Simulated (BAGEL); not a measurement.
# NH3 (ammonia): HF/def2-TZVPPD (density fitting with cc-pvqz-jkfit)

What is the energy change on altering one bond length of NH3 (ammonia) at HF/def2-TZVPPD (density fitting with cc-pvqz-jkfit)? 

Program for the calculation: BAGEL 1.2.2.

4 further runs of the same task are left out: 4 set aside as unsound or not needed.

**The experiment to reproduce.**

NIST CCCBDB quotes, for the gas: dipole moment 1.47 D.

How close the calculation comes is told below.

## Step 1: The system as given

The species is NH3 (4 atoms), meant as a singlet with charge 0. SMILES: `N`. Geometry: relaxed at PBE0-D4/def2-TZVP.

Bond lengths: N1–H2 1.013 Å, N1–H3 1.013 Å, N1–H4 1.013 Å. Angles: H2–N1–H3 107.1°, H2–N1–H4 107.1°, H3–N1–H4 107.1°.

## Step 2: The energy at HF/def2-TZVPPD (density fitting with cc-pvqz-jkfit)

The input, input.json:

```json
{ "bagel": [

{
  "title": "molecule",
  "basis": "def2-tzvppd.json",
  "df_basis": "cc-pvqz-jkfit",
  "angstrom": true,
  "geometry": [
    { "atom": "N", "xyz": [      -0.069910,       0.249470,       0.110930 ] },
    { "atom": "H", "xyz": [       0.490470,      -0.301820,       0.749180 ] },
    { "atom": "H", "xyz": [      -0.887480,      -0.301940,      -0.118910 ] },
    { "atom": "H", "xyz": [       0.466920,       0.354280,      -0.741200 ] }
  ]
},

{ "title": "hf" },

{ "title": "print", "file": "orbitals.molden", "orbitals": true }

]}
```

The basis set def2-TZVPPD is read from a file made from the Basis Set Exchange's data (not shown).

Launch:

```sh
$ BAGEL_NUM_THREADS=1 BAGEL input.json > input.out
```

What it wrote:

```text
* using 1 threads per process

  ===============================================================
  ===============================================================

  *** Geometry ***

  { "atom" : "N", "xyz" : [     -0.132111,      0.471430,      0.209627 ] },
  { "atom" : "H", "xyz" : [      0.926854,     -0.570357,      1.415745 ] },
  { "atom" : "H", "xyz" : [     -1.677094,     -0.570584,     -0.224707 ] },
  { "atom" : "H", "xyz" : [      0.882351,      0.669492,     -1.400665 ] },

  Number of auxiliary basis functions:      259

  Since a DF basis is specified, we compute 2- and 3-index integrals:
    o Being stored without compression. Storage requirement is 0.016 GB

  Number of basis functions:       88
  Number of electrons      :       10

    * METHOD: MOLECULE                             0.07

  *** RHF ***

  === Nuclear Repulsion ===
    11.9495390114

      * DIIS with orbital gradients will be used.

  === RHF iteration (def2-tzvppd.json) ===
      0        -56.00085417          0.04143773           0.01
      1        -56.14712577          0.02488515           0.01
      2        -56.22113170          0.00192310           0.01
      3        -56.22191729          0.00031309           0.01
      4        -56.22194341          0.00006238           0.01
      5        -56.22194479          0.00001624           0.01
      6        -56.22194490          0.00000496           0.01
      7        -56.22194491          0.00000102           0.01
      8        -56.22194491          0.00000045           0.01
      9        -56.22194491          0.00000012           0.01
     10        -56.22194491          0.00000003           0.01
     11        -56.22194491          0.00000001           0.01
    * SCF iteration converged.

    * Permanent dipole moment:
           (   -0.155967,     0.556583,     0.247488) a.u.

    * METHOD: HF                                   0.15

    * METHOD: PRINT                                0.02

  ===============================================================
```

Wall time 0.36 s (1 thread of Arm Neoverse V1, shared host).

## Step 3: The distorted shape, same level

The input, input.json:

```json
{ "bagel" : [

{
  "title" : "molecule",
  "basis" : "def2-tzvppd.json",
  "df_basis" : "cc-pvqz-jkfit",
  "angstrom" : true,
  "geometry" : [
    { "atom" : "N", "xyz" : [   -0.338349,    0.197060,    0.537033 ] },
    { "atom" : "H", "xyz" : [    0.222031,   -0.354230,    1.175283 ] },
    { "atom" : "H", "xyz" : [   -1.155919,   -0.354350,    0.307193 ] },
    { "atom" : "H", "xyz" : [    0.466920,    0.354280,   -0.741200 ] }
  ]
},
{ "title" : "hf" },
{ "title" : "print", "file" : "orbitals.molden", "orbitals" : true }

]}
```

The basis set def2-TZVPPD is read from a file made from the Basis Set Exchange's data (not shown).

Launch:

```sh
$ BAGEL_NUM_THREADS=1 BAGEL input.json > input.out
```

What it wrote:

```text
* using 1 threads per process

  ===============================================================
  ===============================================================

  *** Geometry ***

  { "atom" : "N", "xyz" : [     -0.639387,      0.372389,      1.014845 ] },
  { "atom" : "H", "xyz" : [      0.419578,     -0.669398,      2.220963 ] },
  { "atom" : "H", "xyz" : [     -2.184370,     -0.669624,      0.580511 ] },
  { "atom" : "H", "xyz" : [      0.882351,      0.669492,     -1.400665 ] },

  Number of auxiliary basis functions:      259

  Since a DF basis is specified, we compute 2- and 3-index integrals:
    o Being stored without compression. Storage requirement is 0.016 GB

  Number of basis functions:       88
  Number of electrons      :       10

    * METHOD: MOLECULE                             0.07

  *** RHF ***

  === Nuclear Repulsion ===
    10.5944755536

      * DIIS with orbital gradients will be used.

  === RHF iteration (def2-tzvppd.json) ===
      0        -55.86475317          0.04026848           0.01
      1        -55.98611660          0.03112716           0.01
      2        -56.12136085          0.00237570           0.01
      3        -56.12329172          0.00056159           0.01
      4        -56.12344386          0.00015202           0.01
      5        -56.12345647          0.00003033           0.01
      6        -56.12345696          0.00000821           0.01
      7        -56.12345700          0.00000346           0.01
      8        -56.12345701          0.00000150           0.01
      9        -56.12345701          0.00000082           0.01
     10        -56.12345702          0.00000022           0.01
     11        -56.12345702          0.00000009           0.01
     12        -56.12345702          0.00000002           0.01
     13        -56.12345702          0.00000001           0.01
    * SCF iteration converged.

    * Permanent dipole moment:
           (   -0.112172,     0.545935,     0.177971) a.u.

    * METHOD: HF                                   0.17

    * METHOD: PRINT                                0.02

  ===============================================================
```

Run time: 0.38 s. Hardware: 1 thread of Arm Neoverse V1, shared host.

## Step 4: Results

At HF/def2-TZVPPD (density fitting with cc-pvqz-jkfit):

| quantity | value |
| --- | --- |
| first shape: total energy | -56.22194 Eh |
| first shape: dipole moment | 1.60 D |
| first shape: HOMO energy | -11.65 eV |
| first shape: LUMO energy | 2.15 eV |
| first shape: HOMO–LUMO gap | 13.81 eV |
| distorted shape: total energy | -56.12346 Eh |
| distorted shape: dipole moment | 1.49 D |
| distorted shape: HOMO energy | -11.41 eV |
| distorted shape: LUMO energy | 1.71 eV |
| distorted shape: HOMO–LUMO gap | 13.12 eV |
| energy change with the N1–H4 bond stretched from 1.013 to 1.519 Å | 2.680 eV |

In words: With the N1–H4 bond stretched from 1.013 to 1.519 Å the energy rises by 2.68 eV (62 kcal/mol). The first shape isn't relaxed at this level, so the change isn't measured from a minimum. The measured dipole moment is 1.47 D (NIST CCCBDB); the computed value is 0.13 D (9 %) too high.
